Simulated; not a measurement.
**NH (singlet): trial inputs and their diagnosis at distance N1–H2 = 2.236 Å**

2 inputs are run for NH (singlet) as typed; the log has to tell whether the result can be used and what must change.

The runs use an electronic-structure code, Gaussian basis; the settings change from run to run.

**1. The system**

The geometry derives from a PBE0/def2-TZVP stationary point (not a proven minimum). One bond is set to the value named and the two fragments are kept rigid.

2 atoms, charge 0, spin multiplicity 1.

Atoms are counted from 1 here; the program's logs count them from 0.

No contacts short enough for the rule that draws bonds.

**2. Try 1**

Contents of in.yaml:

```yaml
crystal:
  periodic: [false, false, false]
  atoms:
    - {symbol: N, position_ang: [0.000000, 0.000000, 0.000000]}
    - {symbol: H, position_ang: [0.000000, 0.000000, 2.236000]}
basis:
  gaussian: {orbitals: "6-31++G**"}
correlation: {method: sc_nevpt2, electrons: outside_noble_gas, active_space: {window: {electrons: 3, orbitals: 2}}}
accuracy: high
```

Launch:

```sh
> dft run in.yaml --threads 1 --pin off --events-out ev --progress --plain --max-ram 2393MiB
```

Output:

```text
Functional definition: HF
  name "HF"
  cite "Fock, Z. Phys. 61, 126 (1930) doi:10.1007/BF01340294"
  parent pbe
  exchange = exact_x
  correlation = 0
410 factors; integrals over basis functions are off by at most 2.9e-9 eV
mean field evaluation 1: about -1486.5562 eV, gradient 6.9e0 eV
mean field evaluation 2: about -1486.5562 eV, gradient 6.9e0 eV
mean field evaluation 4: about -1486.9509 eV, gradient 1.9e0 eV
mean field evaluation 8: about -1486.9823 eV, gradient 3.5e-2 eV
mean field evaluation 16: about -1480.9708 eV, gradient 3.6e-3 eV
mean field evaluation 32: about -1481.2049 eV, gradient 3.3e0 eV
mean field -1486.98228306 eV, -54.6455909895 hartree, gradient 2.4e-8 eV, S^2 0.000000; 5 other end points of the search recorded, 0 dependent functions left out; unrestricted orbitals would lower it
reference -1486.98228306 eV, -54.6455909895 hartree; 4, 4 occupied and 21, 21 virtual orbitals, 410 factors
Error: 3 electrons in 2 orbitals form no window around the highest filled level of the reference
```

Run time: 0.15 s. Hardware: 1 thread of Arm Neoverse V1, shared host.

Diagnosis: The run stopped with an error. The active window can't be built from these electrons and orbitals. To mend it, choose counts that fit the spin, the electrons and the basis.

**3. Try 2**

Contents of in.yaml:

```yaml
crystal:
  periodic: [false, false, false]
  atoms:
    - {symbol: N, position_ang: [0.000000, 0.000000, 0.000000]}
    - {symbol: H, position_ang: [0.000000, 0.000000, 2.236000]}
basis:
  gaussian: {orbitals: STO-3G, fitting: {mean_field: def2-universal-jkfit}}
magnetization: {spin_polarized: true, initial_magnetization: 4}
correlation: {method: ccsdt_q, electrons: outside_noble_gas, diis_vectors: 12}
accuracy: high
```

Launched as before.

Output:

```text
Functional definition: HF
  name "HF"
  cite "Fock, Z. Phys. 61, 126 (1930) doi:10.1007/BF01340294"
  parent pbe
  exchange = exact_x
  correlation = 0
95 factors; integrals over basis functions are off by at most 7.5e-3 eV
mean field evaluation 1: about -1474.2334 eV, gradient 1.7e0 eV
mean field evaluation 2: about -1474.2675 eV, gradient 4.2e-1 eV
mean field evaluation 4: about -1474.2698 eV, gradient 8.4e-6 eV
mean field evaluation 8: about -1474.2698 eV, gradient 2.6e-2 eV
mean field -1474.26981297 eV, -54.1784163306 hartree, gradient 2.0e-9 eV, S^2 6.000000; 0 other end points of the search recorded, 0 dependent functions left out
1 core orbitals not correlated: weight in the atoms' cores, before any rotation towards them, 1.000 or more for the frozen orbitals, at most 0.000 for the correlated occupied ones
reference -1474.26981297 eV, -54.1784163306 hartree; 5, 1 occupied and 0, 4 virtual orbitals, 95 factors
second order 0.00000000 eV of doubles, -0.00000000 eV of singles
cycle   1  -0.00000000 eV  change  -2.2e-25 eV  update  5.4e-14
cycle   2  -0.00000000 eV  change  -8.5e-26 eV  update  2.6e-14
perturbative correction 0.00000000 eV, 0.0000000000 hartree
Total energy: -1474.26981297 eV, -54.1784163306 hartree
```

Run time: 0.21 s. Hardware: 1 thread of Arm Neoverse V1, shared host.

**Diagnosis.** The run converged, which proves nothing about the input. Far too many unpaired electrons are asked for. Its energy belongs to the state of multiplicity 5, not to the singlet that was meant. Cure: set initial_magnetization to that of the wanted state.

**4. Summary**

```
try                   level                ended                                                               cause    time
  1   NEVPT2(3,2)/6-31++G**  stopped by an error  the active window can't be built from these electrons and orbitals  0.15 s
  2  CCSDT(Q) on UHF/STO-3G            converged                       far too many unpaired electrons are asked for  0.21 s
```

1 stopped by an error, 1 converged. The input that converges on a wrong geometry or spin is the dangerous one: no error points at it, so geometry and ⟨S²⟩ have to be checked.
